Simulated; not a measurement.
MgB2 in space group P6/mmm (No. 191; Mg on 1a, B on 2d), r²SCAN in a plane-wave PAW code, all energies at zero smearing, with the estimated change up to a 700 eV cutoff added, with one set of potentials and settings (totals compare only within such a set). Cell of 3 atoms (1 Mg, 2 B): -2240.063 eV.

```
element                reference phase  E (eV/atom)
-------  -----------------------------  -----------
Mg       P6_3/mmc, 2 atoms in the cell   -1926.4086
B           R-3m, 12 atoms in the cell    -156.5544
```

Formation energy per atom, worked out: (-2240.063 − 1×(-1926.4086) − 2×(-156.5544))/3 = -0.182 eV/atom (-18 kJ per mol of atoms), at 0 K, without zero-point energy or fitted corrections.

Measured, for comparison: ΔH_f (eV/atom) -0.32 [room temperature; 298 K; as given in Amanda Wang, Ryan Kingsbury, Matthew McDermott et al., Scientific Reports (2021), doi:10.1038/s41598-021-94550-5] against -0.18. The calculation is for a static lattice.

The r²SCAN relaxation kept the symmetry of its start. The references are the lowest solids computed at this level, not always the standard phases.

Potentials: the later of the program's two PAW sets.
